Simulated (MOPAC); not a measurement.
A run for MOPAC: PM7 on H2S (SMILES S), a point of a bond scan (R = 2.350 Å).

```
PM7 1SCF PRECISE CHARGE=0 THREADS=1
H2S

S     -0.00036763 1     0.10310938 1     0.00000000 1
H     -1.69251387 1    -1.52691727 1     0.00000000 1
H      1.70335890 1    -1.51480956 1     0.00000000 1
```

It printed:

```
*******************************************************************************
 **                                                                           **
 **                              MOPAC v23.2.5                                **
 **                                                                           **
 *******************************************************************************
 ** MOPAC's Digital Object Identifier: https://doi.org/10.5281/zenodo.6511958 **
 **                                                                           **
 ** Please cite the open-source release paper for use of this MOPAC version:  **
 ** J. E. Moussa and J. J. P. Stewart (2026)                                  **
 ** MOPAC: An open-source semiempirical molecular orbital program             **
 ** J. Open Source Softw., 11(119), 8025, https://doi.org/10.21105/joss.08025 **
 *******************************************************************************

                              PM7 CALCULATION RESULTS

 *******************************************************************************
 *  PM7        - The PM7 Hamiltonian to be used
 *
 *
 *
 *                 CHARGE ON SYSTEM = 0
 *
 *
 *
 *  PRECISE    - TIGHTER CRITERIA TO BE USED
 *  1SCF       - DO 1 SCF AND THEN STOP
 *  THREADS=1  - MULTI-THREADING NOT USED
 *  T=         - A TIME OF 172800.0 SECONDS REQUESTED
 *  DUMP=N     - RESTART FILE WRITTEN EVERY 7200.0 SECONDS REQUESTED
 *******************************************************************************
PM7 1SCF PRECISE CHARGE=0 THREADS=1
 H2S

   ATOM   CHEMICAL          X               Y               Z
  NUMBER   SYMBOL      (ANGSTROMS)     (ANGSTROMS)     (ANGSTROMS)

     1       S         -0.00036763  *   0.10310938  *   0.00000000  *
     2       H         -1.69251387  *  -1.52691727  *   0.00000000  *
     3       H          1.70335890  *  -1.51480956  *   0.00000000  *



          CARTESIAN COORDINATES

    NO.       ATOM           X           Y           Z

     1         S         -0.0004      0.1031      0.0000
     2         H         -1.6925     -1.5269      0.0000
     3         H          1.7034     -1.5148      0.0000

 General Reference for PM7:
 "Optimization of Parameters for Semiempirical Methods VI: More Modifications to the
 NDDO Approximations and Re-optimization of Parameters", J. J. P. Stewart, J. Mol. Mod., 1:32, 19 (2013)
 https://link.springer.com/article/10.1007/s00894-012-1667-x

           Empirical Formula: H2 S  =     3 atoms



      MOLECULAR POINT GROUP   :   C2v


      RHF CALCULATION, NO. OF DOUBLY OCCUPIED LEVELS = 4


 -------------------------------------------------------------------------------
 PM7 1SCF PRECISE CHARGE=0 THREADS=1
 H2S



     1SCF WAS SPECIFIED, SO BFGS WAS NOT USED
     SCF FIELD WAS ACHIEVED


                              PM7 CALCULATION
                                                       MOPAC v23.2.5 Linux




          FINAL HEAT OF FORMATION =        178.97467 KCAL/MOL =     748.83002 KJ/MOL


          COSMO AREA              =         76.61 SQUARE ANGSTROMS
          COSMO VOLUME            =         55.69 CUBIC ANGSTROMS

          IONIZATION POTENTIAL    =          8.587579 EV
          HOMO LUMO ENERGIES (EV) =         -8.588 -1.367
          NO. OF FILLED LEVELS    =          4
          MOLECULAR WEIGHT        =         34.0758         POINT GROUP:  C2v

          MOLECULAR DIMENSIONS (Angstroms)

            Atom       Atom       Distance
            H     3    H     2     3.39589
            H     2    S     1     1.62398
            S     1    H     2     0.00000


          SCF CALCULATIONS        =          1





   ATOM   CHEMICAL          X               Y               Z
  NUMBER   SYMBOL      (ANGSTROMS)     (ANGSTROMS)     (ANGSTROMS)

     1       S         -0.00036763  *   0.10310938  *   0.00000000  *
     2       H         -1.69251387  *  -1.52691727  *   0.00000000  *
     3       H          1.70335890  *  -1.51480956  *   0.00000000  *

                             CARTESIAN COORDINATES

   1    S       -0.000367630     0.103109380     0.000000000
   2    H       -1.692513870    -1.526917270     0.000000000
   3    H        1.703358900    -1.514809560     0.000000000


           Empirical Formula: H2 S  =     3 atoms



      MOLECULAR POINT GROUP   :   C2v


                  EIGENVALUES
 -22.89440  -9.48212  -9.26910  -8.58758  -1.36721  -1.29790   0.52509   0.55508
   0.70041   0.70736   0.75324


              NET ATOMIC CHARGES AND DIPOLE CONTRIBUTIONS

  ATOM NO.   TYPE          CHARGE      No. of ELECS.   s-Pop       p-Pop       d-Pop
    1          S          -0.573726        6.5737     1.98833     4.55349     0.03191
    2          H           0.286863        0.7131     0.71314
    3          H           0.286863        0.7131     0.71314
 DIPOLE           X         Y         Z       TOTAL
 POINT-CHG.     0.016    -4.475     0.000     4.475
 HYBRID        -0.001     0.201     0.000     0.201
 SUM            0.015    -4.274     0.000     4.274


          ATOMIC ORBITAL ELECTRON POPULATIONS

     Atom    s        px        py        pz      x^2-y^2     xz        z^2       yz        xy
    1  S   1.98833   1.24538   1.31126   1.99685   0.00070   0.00000   0.00617   0.00315   0.02189
    2  H   0.71314
    3  H   0.71314

 **********************
 *                    *
 * JOB ENDED NORMALLY *
 *                    *
 **********************




 == MOPAC DONE ==
```

The run finished.

Cost: around 0.020 core-seconds (rough).
